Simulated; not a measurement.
Question: ZrB2 in space group P6/mmm (No. 191; Zr on 1a, B on 2d) is relaxed with r²SCAN in a plane-wave PAW code. What lattice parameters of the conventional cell result?

Answer: a = 3.167 Å, c = 3.552 Å.

Question: Is it a metal or does it have a gap at this level?

Answer: No gap at this level.

Measured, for comparison: a (Å) 3.170 [room temperature; as given in Yanhui Zhang, Alessandro Lunghi, Stefano Sanvito, Acta Materialia (2020), arXiv:1911.03307] against 3.167; c (Å) 3.532 [room temperature; as given in Yanhui Zhang, Alessandro Lunghi, Stefano Sanvito, Acta Materialia (2020), arXiv:1911.03307] against 3.552. The calculation is for a static lattice.

The r²SCAN relaxation kept the symmetry of its start; of distortions, only those at the zone centre were tested. The run is not spin-polarised. Spin–orbit coupling is left out wherever it is not named.

Potentials: the later of the program's two PAW sets.
